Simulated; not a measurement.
# C₄H₄OS: single points with varied inputs

How do the results and run time of C₄H₄OS respond when the settings are drawn wide?

Computed with an electronic-structure code, Gaussian basis. Level: the settings change from run to run.

## 1. The molecule

The geometry comes from an earlier relaxation with PBE0-D4 in a triple-zeta def2 set; it is a stationary point, not always the lowest conformer.

SMILES `Oc1cccs1`, 10 atoms, charge 0, spin multiplicity 1.

Atoms are counted from 1 here; the program's logs count them from 0.

Bond lengths: O1–C2 1.348 Å, O1–H7 0.962 Å, C2–C3 1.363 Å, C2–S6 1.718 Å, C3–C4 1.421 Å, C3–H8 1.083 Å, C4–C5 1.358 Å, C4–H9 1.082 Å, C5–S6 1.717 Å, C5–H10 1.078 Å. Angles: C2–O1–H7 108.7°, O1–C2–C3 130.1°, O1–C2–S6 117.8°, C3–C2–S6 112.1°, C2–C3–C4 111.8°, C2–C3–H8 123.7°, C4–C3–H8 124.6°, C3–C4–C5 113.2°, C3–C4–H9 123.6°, C5–C4–H9 123.2°, C4–C5–S6 111.5°, C4–C5–H10 128.7°, S6–C5–H10 119.8°, C2–S6–C5 91.5°.

As a file:

```mol
C4H4OS
  3D, bonds by distance, orders not assigned

 10 10  0  0  0  0  0  0  0  0999 V2000
   -0.9979   -1.7090   -1.3080 O   0  0
   -0.4438   -0.6621   -0.6641 C   0  0
    0.0825   -0.5810    0.5906 C   0  0
    0.5655    0.7241    0.8756 C   0  0
    0.3977    1.5930   -0.1545 C   0  0
   -0.3556    0.8369   -1.4997 S   0  0
   -0.9806   -2.4737   -0.7249 H   0  0
    0.1233   -1.4154    1.2794 H   0  0
    1.0215    1.0012    1.8169 H   0  0
    0.6705    2.6350   -0.2086 H   0  0
  1  2  8  0
  2  3  8  0
  3  4  8  0
  4  5  8  0
  5  6  8  0
  1  7  8  0
  3  8  8  0
  4  9  8  0
  5 10  8  0
  2  6  8  0
M  END
```

## 2. RPA/def2-mTZVPP

Options: multiplicity 3, coordinates scaled by 0.96, correlated electrons set to outside_noble_gas, the search for lower states set to off.

File in.yaml:

```yaml
crystal:
  periodic: [false, false, false]
  atoms:
    - {symbol: O, position_ang: [-0.957972, -1.640656, -1.255648]}
    - {symbol: C, position_ang: [-0.426065, -0.635607, -0.637557]}
    - {symbol: C, position_ang: [0.079213, -0.557785, 0.566973]}
    - {symbol: C, position_ang: [0.542923, 0.695151, 0.840591]}
    - {symbol: C, position_ang: [0.381798, 1.529244, -0.148320]}
    - {symbol: S, position_ang: [-0.341421, 0.803431, -1.439684]}
    - {symbol: H, position_ang: [-0.941396, -2.374729, -0.695881]}
    - {symbol: H, position_ang: [0.118344, -1.358813, 1.228270]}
    - {symbol: H, position_ang: [0.980608, 0.961144, 1.744259]}
    - {symbol: H, position_ang: [0.643648, 2.529563, -0.200219]}
basis:
  gaussian: {orbitals: def2-mTZVPP}
magnetization: {spin_polarized: true, initial_magnetization: 2}
hamiltonian: {xc: {name: PBE}}
correlation: {method: rpa, electrons: outside_noble_gas}
scf: {lower_state_search: off}
```

Run with:

```console
$ dft run in.yaml --threads 4 --pin off --events-out ev --progress --plain --max-ram 10444MiB
```

What it wrote:

```text
Functional definition: PBE
  name "PBE"
  cite "Perdew, Burke & Ernzerhof, Phys. Rev. Lett. 77, 3865 (1996) doi:10.1103/PhysRevLett.77.3865"
  parent pbe
  parameter kappa = 0.804
  parameter beta = 0.06672455060314922
  exchange = pbe_x(kappa = kappa, mu = beta*pi^2/3)
  correlation = pbe_c(beta = beta)
these checks for a lower state are left out or cut short: stability, starts, cluster_reference, orbital_swaps, neighbouring_geometries, increment
1347 factors; integrals over basis functions are off by at most 1.1e-3 eV
mean field evaluation 1: about -17055.0634 eV, gradient 7.1e1 eV
mean field evaluation 2: about -17055.0583 eV, gradient 7.1e1 eV
mean field evaluation 4: about -17071.2167 eV, gradient 4.2e1 eV
mean field evaluation 8: about -17079.9349 eV, gradient 2.0e0 eV
mean field evaluation 16: about -17079.9517 eV, gradient 5.9e-3 eV
mean field -17079.95166612 eV, -627.6766465228 hartree, gradient 8.7e-6 eV, S^2 2.004834; 0 other end points of the search recorded, 0 dependent functions left out
10 core orbitals not correlated: weight in the atoms' cores, before any rotation towards them, 1.000 or more for the frozen orbitals, at most 0.000 for the correlated occupied ones
reference -17034.76815543 eV, -626.0161831316 hartree; 17, 15 occupied and 120, 122 virtual orbitals, 1347 factors
Total energy: -17071.81968211 eV, -627.3778016224 hartree
Checks for a lower state left out: stability, starts, cluster_reference, orbital_swaps, neighbouring_geometries, increment
```

Wall time 6 s (4 threads of Arm Neoverse N1, shared host).

⟨S²⟩ 2.005.

## 3. rPW86-PBE/def2-TZVPD

File in.yaml:

```yaml
crystal:
  periodic: [false, false, false]
  atoms:
    - {symbol: O, position_ang: [-0.997887, -1.709016, -1.307966]}
    - {symbol: C, position_ang: [-0.443818, -0.662091, -0.664122]}
    - {symbol: C, position_ang: [0.082513, -0.581026, 0.590597]}
    - {symbol: C, position_ang: [0.565545, 0.724116, 0.875616]}
    - {symbol: C, position_ang: [0.397706, 1.592963, -0.154500]}
    - {symbol: S, position_ang: [-0.355647, 0.836907, -1.499670]}
    - {symbol: H, position_ang: [-0.980621, -2.473676, -0.724876]}
    - {symbol: H, position_ang: [0.123275, -1.415430, 1.279448]}
    - {symbol: H, position_ang: [1.021467, 1.001192, 1.816936]}
    - {symbol: H, position_ang: [0.670467, 2.634962, -0.208562]}
basis:
  gaussian: {orbitals: def2-TZVPD}
hamiltonian: {xc: {name: rPW86-PBE}}
```

Launched as before.

What it wrote:

```text
Functional definition: rPW86-PBE
  name "rPW86-PBE"
  cite "Murray, Lee & Langreth, J. Chem. Theory Comput. 5, 2754 (2009) doi:10.1021/ct900365q"
  cite "Perdew, Burke & Ernzerhof, Phys. Rev. Lett. 77, 3865 (1996) doi:10.1103/PhysRevLett.77.3865"
  parent pbe
  exchange = rpw86_x
  correlation = pbe_c
1377 factors; their error is unknown
mean field evaluation 1: about -17098.1901 eV, gradient 9.9e1 eV
mean field evaluation 2: about -16899.9603 eV, gradient 2.6e2 eV
mean field evaluation 4: about -17114.9467 eV, gradient 4.8e1 eV
mean field evaluation 8: about -17120.7451 eV, gradient 3.0e-1 eV
mean field evaluation 16: about -17120.7057 eV, gradient 1.9e-2 eV
mean field -17120.70573716 eV, -629.1743310093 hartree, gradient 2.1e-5 eV, S^2 0.000000; 0 other end points of the search recorded, 0 dependent functions left out
reference -17120.70587675 eV, -629.1743361394 hartree; 26, 26 occupied and 244, 244 virtual orbitals, 1377 factors
Total energy: -17120.70587675 eV, -629.1743361394 hartree
```

Wall time 14 s (4 threads of Arm Neoverse N1, shared host).

## 4. BHLYP/cc-pVDZ

This run has density fitting with def2-universal-jkfit, finite nuclei, the search for lower states set to full.

in.yaml: that of step 3 with these lines changed.

```diff
@@ -14,3 +14,5 @@
 basis:
-  gaussian: {orbitals: def2-TZVPD}
-hamiltonian: {xc: {name: rPW86-PBE}}
+  gaussian: {orbitals: cc-pVDZ, fitting: {mean_field: def2-universal-jkfit}, nuclear_model: gaussian}
+hamiltonian: {xc: {name: BHLYP}}
+scf: {lower_state_search: full}
+output: {forces: true}
```

Launched as before.

What it wrote:

```text
Functional definition: BHLYP
  name "BHLYP"
  cite "Becke, J. Chem. Phys. 98, 1372 (1993) doi:10.1063/1.464304"
  cite "Becke, Phys. Rev. A 38, 3098 (1988) doi:10.1103/PhysRevA.38.3098"
  cite "Lee, Yang & Parr, Phys. Rev. B 37, 785 (1988) doi:10.1103/PhysRevB.37.785"
  parameter a = 0.5
  exchange = (1 - a)*b88_x + a*exact_x
  correlation = lyp_c
577 factors; integrals over basis functions are off by at most 2.2e-1 eV
mean field evaluation 1: about -17085.9707 eV, gradient 4.8e1 eV
mean field evaluation 2: about -17085.9715 eV, gradient 4.8e1 eV
mean field evaluation 4: about -17091.3088 eV, gradient 5.9e0 eV
mean field evaluation 8: about -17091.4047 eV, gradient 6.3e-2 eV
mean field evaluation 16: about -17091.4047 eV, gradient 9.3e-5 eV
mean field -17091.40468407 eV, -628.0975371693 hartree, gradient 1.3e-5 eV, S^2 0.000000; 0 other end points of the search recorded, 0 dependent functions left out
the calculation of the forces begins
reference -17091.40483486 eV, -628.0975427107 hartree; 26, 26 occupied and 82, 82 virtual orbitals, 577 factors
Total energy: -17091.40483486 eV, -628.0975427107 hartree
Atom 0 at    -0.997887    -1.709016    -1.307966 Å, force     0.050680    -0.072653     0.178139 eV/Å
Atom 1 at    -0.443818    -0.662091    -0.664122 Å, force     0.017550    -0.402071     0.327022 eV/Å
Atom 2 at     0.082513    -0.581026     0.590597 Å, force    -0.148857    -0.235903    -0.204961 eV/Å
Atom 3 at     0.565545     0.724116     0.875616 Å, force     0.071961     0.332125    -0.054626 eV/Å
Atom 4 at     0.397706     1.592963    -0.154500 Å, force     0.193291     0.051361     0.445686 eV/Å
Atom 5 at    -0.355647     0.836907    -1.499670 Å, force    -0.208026     0.092239    -0.583833 eV/Å
Atom 6 at    -0.980621    -2.473676    -0.724876 Å, force    -0.000632     0.205022    -0.146660 eV/Å
Atom 7 at     0.123275    -1.415430     1.279448 Å, force    -0.000517    -0.007433     0.004325 eV/Å
Atom 8 at     1.021467     1.001192     1.816936 Å, force     0.006284     0.002563     0.013467 eV/Å
Atom 9 at     0.670467     2.634962    -0.208562 Å, force     0.018265     0.034750     0.021440 eV/Å
Dipole moment:     0.057473    -0.216999     0.296563 e Å
```

It took 1.9 s on 4 threads of Arm Neoverse N1, shared host.

Largest force 0.627 eV/Å, dipole 1.79 D.

## 5. rPW86-PBE/6-31++G**

in.yaml: that of step 4 with these lines changed.

```diff
@@ -14,5 +14,3 @@
 basis:
-  gaussian: {orbitals: cc-pVDZ, fitting: {mean_field: def2-universal-jkfit}, nuclear_model: gaussian}
-hamiltonian: {xc: {name: BHLYP}}
-scf: {lower_state_search: full}
-output: {forces: true}
+  gaussian: {orbitals: "6-31++G**"}
+hamiltonian: {xc: {name: rPW86-PBE}}
```

Same command.

What it wrote:

```text
Functional definition: rPW86-PBE
  name "rPW86-PBE"
  cite "Murray, Lee & Langreth, J. Chem. Theory Comput. 5, 2754 (2009) doi:10.1021/ct900365q"
  cite "Perdew, Burke & Ernzerhof, Phys. Rev. Lett. 77, 3865 (1996) doi:10.1103/PhysRevLett.77.3865"
  parent pbe
  exchange = rpw86_x
  correlation = pbe_c
1405 factors; their error is unknown
mean field evaluation 1: about -17092.0251 eV, gradient 1.0e2 eV
mean field evaluation 2: about -16877.5743 eV, gradient 2.6e2 eV
mean field evaluation 4: about -17111.9664 eV, gradient 5.0e1 eV
mean field evaluation 8: about -17117.6569 eV, gradient 7.7e-1 eV
mean field evaluation 16: about -17117.5685 eV, gradient 1.5e-3 eV
mean field -17117.56848601 eV, -629.0590391561 hartree, gradient 3.9e-5 eV, S^2 0.000000; 0 other end points of the search recorded, 0 dependent functions left out
reference -17117.56865068 eV, -629.0590452078 hartree; 26, 26 occupied and 116, 116 virtual orbitals, 1405 factors
Total energy: -17117.56865068 eV, -629.0590452078 hartree
```

Run time: 6 s. Hardware: 4 threads of Arm Neoverse N1, shared host.

## 6. B3LYP/aug-pcseg-2

Options: atoms shaken by 0.15 Å, finite nuclei.

File in.yaml:

```yaml
crystal:
  periodic: [false, false, false]
  atoms:
    - {symbol: O, position_ang: [-1.144024, -1.701904, -1.197526]}
    - {symbol: C, position_ang: [-0.354406, -0.981296, -0.618436]}
    - {symbol: C, position_ang: [0.111879, -0.623293, 0.677875]}
    - {symbol: C, position_ang: [0.439751, 0.758909, 0.860517]}
    - {symbol: C, position_ang: [0.060686, 1.761064, -0.318430]}
    - {symbol: S, position_ang: [-0.625867, 0.745743, -1.607840]}
    - {symbol: H, position_ang: [-0.551341, -2.335767, -0.754195]}
    - {symbol: H, position_ang: [0.035759, -1.644547, 1.391229]}
    - {symbol: H, position_ang: [1.037660, 0.901748, 1.896533]}
    - {symbol: H, position_ang: [0.898774, 2.323134, -0.358714]}
basis:
  gaussian: {orbitals: aug-pcseg-2, nuclear_model: gaussian}
hamiltonian: {xc: {name: B3LYP}}
output: {forces: true}
```

Launched as before.

What it wrote:

```text
Functional definition: B3LYP
  name "B3LYP"
  cite "Stephens, Devlin, Chabalowski & Frisch, J. Phys. Chem. 98, 11623 (1994) doi:10.1021/j100096a001"
  cite "Becke, Phys. Rev. A 38, 3098 (1988) doi:10.1103/PhysRevA.38.3098"
  cite "Lee, Yang & Parr, Phys. Rev. B 37, 785 (1988) doi:10.1103/PhysRevB.37.785"
  cite "Vosko, Wilk & Nusair, Can. J. Phys. 58, 1200 (1980) doi:10.1139/p80-159"
  parameter a0 = 0.2
  parameter ax = 0.72
  parameter ac = 0.81
  exchange = (1 - a0 - ax)*slater_x + ax*b88_x + a0*exact_x
  correlation = (1 - ac)*vwn_rpa_c + ac*lyp_c
1578 factors; their error is unknown
mean field evaluation 1: about -17077.3260 eV, gradient 8.0e1 eV
mean field evaluation 2: about -17034.0727 eV, gradient 1.4e2 eV
mean field evaluation 4: about -17091.5417 eV, gradient 2.4e1 eV
mean field evaluation 8: about -17092.9483 eV, gradient 3.7e-1 eV
mean field evaluation 16: about -17092.9646 eV, gradient 8.0e-3 eV
mean field -17092.96463149 eV, -628.1548641797 hartree, gradient 2.5e-5 eV, S^2 0.000000; 0 other end points of the search recorded, 0 dependent functions left out
the calculation of the forces begins
reference -17092.96496239 eV, -628.1548763401 hartree; 26, 26 occupied and 346, 346 virtual orbitals, 1578 factors
Total energy: -17092.96496239 eV, -628.1548763401 hartree
Atom 0 at    -1.144024    -1.701904    -1.197526 Å, force    -2.736060    -6.896534    -1.402706 eV/Å
Atom 1 at    -0.354406    -0.981296    -0.618436 Å, force     3.024793    14.023381     2.242583 eV/Å
Atom 2 at     0.111879    -0.623293     0.677875 Å, force    -1.491206    -3.267355    -0.834139 eV/Å
Atom 3 at     0.439751     0.758909     0.860517 Å, force     0.098077     0.484479    -0.158517 eV/Å
Atom 4 at     0.060686     1.761064    -0.318430 Å, force    -0.600189    -6.949389     3.871569 eV/Å
Atom 5 at    -0.625867     0.745743    -1.607840 Å, force     1.805232    -0.045488     1.976796 eV/Å
Atom 6 at    -0.551341    -2.335767    -0.754195 Å, force    -1.343069    -4.271697    -0.859396 eV/Å
Atom 7 at     0.035759    -1.644547     1.391229 Å, force     0.720851     3.338372    -1.162959 eV/Å
Atom 8 at     1.037660     0.901748     1.896533 Å, force    -1.420465     0.675088    -2.752388 eV/Å
Atom 9 at     0.898774     2.323134    -0.358714 Å, force     1.942035     2.909144    -0.920842 eV/Å
Dipole moment:     0.207545    -0.603034     0.244872 e Å
```

It took 20 s on 4 threads of Arm Neoverse N1, shared host; peak memory 1.6 GiB.

Largest force 14.520 eV/Å, dipole 3.28 D.

## 7. wB97M-V/x2c-TZVPPall

Options: finite nuclei.

File in.yaml:

```yaml
crystal:
  periodic: [false, false, false]
  atoms:
    - {symbol: O, position_ang: [-0.997887, -1.709016, -1.307966]}
    - {symbol: C, position_ang: [-0.443818, -0.662091, -0.664122]}
    - {symbol: C, position_ang: [0.082513, -0.581026, 0.590597]}
    - {symbol: C, position_ang: [0.565545, 0.724116, 0.875616]}
    - {symbol: C, position_ang: [0.397706, 1.592963, -0.154500]}
    - {symbol: S, position_ang: [-0.355647, 0.836907, -1.499670]}
    - {symbol: H, position_ang: [-0.980621, -2.473676, -0.724876]}
    - {symbol: H, position_ang: [0.123275, -1.415430, 1.279448]}
    - {symbol: H, position_ang: [1.021467, 1.001192, 1.816936]}
    - {symbol: H, position_ang: [0.670467, 2.634962, -0.208562]}
basis:
  gaussian: {orbitals: x2c-TZVPPall, nuclear_model: gaussian}
hamiltonian: {xc: {name: wB97M-V}}
output: {forces: true}
```

Launched as before.

What it wrote:

```text
Functional definition: wB97M-V
  name "wB97M-V"
  cite "Mardirossian & Head-Gordon, J. Chem. Phys. 144, 214110 (2016) doi:10.1063/1.4952647"
  cite "Becke, J. Chem. Phys. 107, 8554 (1997) doi:10.1063/1.475007"
  cite "Vydrov & Van Voorhis, J. Chem. Phys. 133, 244103 (2010) doi:10.1063/1.3521275"
  # Of w^i u^j: cxij and so on, Table III.
  parameter omega = 0.3/bohr
  parameter cx = 0.15
  parameter cx01 = 1.007
  parameter cx10 = 0.259
  parameter css00 = 0.443
  parameter css04 = -1.437
  parameter css10 = -4.535
  parameter css20 = -3.390
  parameter css43 = 4.278
  parameter cos00 = 1.000
  parameter cos10 = 1.358
  parameter cos20 = 2.924
  parameter cos21 = -8.812
  parameter cos60 = -1.390
  parameter cos61 = 9.142
  parameter b = 6.0
  parameter c = 0.01
  gx(w, u) = 1 - cx + cx01*u + cx10*w
  gss(w, u) = css00 + css04*u^4 + css10*w + css20*w^2 + css43*w^4*u^3
  gos(w, u) = cos00 + cos10*w + (cos20 + cos21*u)*w^2 + (cos60 + cos61*u)*w^6
  exchange = spin_sum(e_x_unif_sr(omega)*gx(b97_w, b97_u_x)) + cx*exact_x_sr(omega) + exact_x_lr(omega)
  correlation = spin_sum(e_c_pw_mod_same_spin*gss(b97_w, b97_u_same))
      + integral(e_c_pw_mod_opposite_spin*gos(b97_w_opposite, b97_u_opposite)) + vv10(b, c)
1399 factors; their error is unknown
310 factors; integrals over basis functions are off by at most 7.3e-6 eV
mean field evaluation 1: about -17120.8117 eV, gradient 5.6e1 eV
mean field evaluation 2: about -17121.8952 eV, gradient 5.1e1 eV
mean field evaluation 4: about -17127.3845 eV, gradient 2.4e0 eV
mean field evaluation 8: about -17127.4062 eV, gradient 9.6e-2 eV
mean field evaluation 16: about -17127.4139 eV, gradient 1.0e-2 eV
mean field -17127.41385436 eV, -629.4208497695 hartree, gradient 3.6e-5 eV, S^2 0.000000; 0 other end points of the search recorded, 0 dependent functions left out
the calculation of the forces begins
reference -17127.41389734 eV, -629.4208513491 hartree; 26, 26 occupied and 227, 227 virtual orbitals, 1399 factors
Total energy: -17127.41389734 eV, -629.4208513491 hartree
Relativity: scalar
Atom 0 at    -0.997887    -1.709016    -1.307966 Å, force    -0.125036    -0.292852    -0.105114 eV/Å
Atom 1 at    -0.443818    -0.662091    -0.664122 Å, force     0.203380     0.276773     0.312244 eV/Å
Atom 2 at     0.082513    -0.581026     0.590597 Å, force    -0.106968    -0.270672    -0.076105 eV/Å
Atom 3 at     0.565545     0.724116     0.875616 Å, force     0.095847     0.280439     0.041338 eV/Å
Atom 4 at     0.397706     1.592963    -0.154500 Å, force     0.069570     0.025527     0.155510 eV/Å
Atom 5 at    -0.355647     0.836907    -1.499670 Å, force    -0.068762    -0.006707    -0.167104 eV/Å
Atom 6 at    -0.980621    -2.473676    -0.724876 Å, force    -0.006310     0.036498    -0.041795 eV/Å
Atom 7 at     0.123275    -1.415430     1.279448 Å, force    -0.008179     0.056332    -0.059699 eV/Å
Atom 8 at     1.021467     1.001192     1.816936 Å, force    -0.037756    -0.020164    -0.080276 eV/Å
Atom 9 at     0.670467     2.634962    -0.208562 Å, force    -0.015786    -0.085173     0.021001 eV/Å
Dipole moment:     0.054935    -0.200302     0.278445 e Å
```

Wall time 20 s (4 threads of Arm Neoverse N1, shared host); peak memory 0.95 GiB.

Largest force 0.464 eV/Å, dipole 1.67 D.

## 8. PBE0-DH/aug-pcseg-2

Options: coordinates scaled by 0.96, density fitting with cc-pVTZ-jkfit.

File in.yaml:

```yaml
crystal:
  periodic: [false, false, false]
  atoms:
    - {symbol: O, position_ang: [-0.957972, -1.640656, -1.255648]}
    - {symbol: C, position_ang: [-0.426065, -0.635607, -0.637557]}
    - {symbol: C, position_ang: [0.079213, -0.557785, 0.566973]}
    - {symbol: C, position_ang: [0.542923, 0.695151, 0.840591]}
    - {symbol: C, position_ang: [0.381798, 1.529244, -0.148320]}
    - {symbol: S, position_ang: [-0.341421, 0.803431, -1.439684]}
    - {symbol: H, position_ang: [-0.941396, -2.374729, -0.695881]}
    - {symbol: H, position_ang: [0.118344, -1.358813, 1.228270]}
    - {symbol: H, position_ang: [0.980608, 0.961144, 1.744259]}
    - {symbol: H, position_ang: [0.643648, 2.529563, -0.200219]}
basis:
  gaussian: {orbitals: aug-pcseg-2, fitting: {mean_field: cc-pVTZ-jkfit}}
hamiltonian: {xc: {name: PBE0-DH}}
```

The command is unchanged.

What it wrote:

```text
Functional definition: PBE0-DH
  name "PBE0-DH"
  cite "Brémond & Adamo, J. Chem. Phys. 135, 024106 (2011) doi:10.1063/1.3604569"
  cite "Perdew, Burke & Ernzerhof, Phys. Rev. Lett. 77, 3865 (1996) doi:10.1103/PhysRevLett.77.3865"
  parameter a = 1/2
  parameter c = 1/8
  exchange = (1 - a)*pbe_x + a*exact_x
  correlation = (1 - c)*pbe_c + c*(mp2_os + mp2_ss)
636 factors; integrals over basis functions are off by at most 9.0e-1 eV
mean field evaluation 1: about -17070.7820 eV, gradient 6.9e1 eV
mean field evaluation 2: about -17070.7800 eV, gradient 6.9e1 eV
mean field evaluation 4: about -17081.2213 eV, gradient 8.9e0 eV
mean field evaluation 8: about -17081.4120 eV, gradient 9.6e-2 eV
mean field evaluation 16: about -17081.4124 eV, gradient 7.0e-5 eV
mean field -17081.41239249 eV, -627.7303272267 hartree, gradient 4.2e-6 eV, S^2 0.000000; 0 other end points of the search recorded, 1 dependent functions left out
10 core orbitals not correlated: weight in the atoms' cores, before any rotation towards them, 1.000 or more for the frozen orbitals, at most 0.000 for the correlated occupied ones
reference -17081.41242680 eV, -627.7303284878 hartree; 16, 16 occupied and 345, 345 virtual orbitals, 636 factors
second order -34.42623911 eV of doubles, -0.00000000 eV of singles
Total energy: -17085.71570669 eV, -627.8884711068 hartree
```

It took 15 s on 4 threads of Arm Neoverse N1, shared host; peak memory 0.64 GiB.

[end of part 1 of 2]
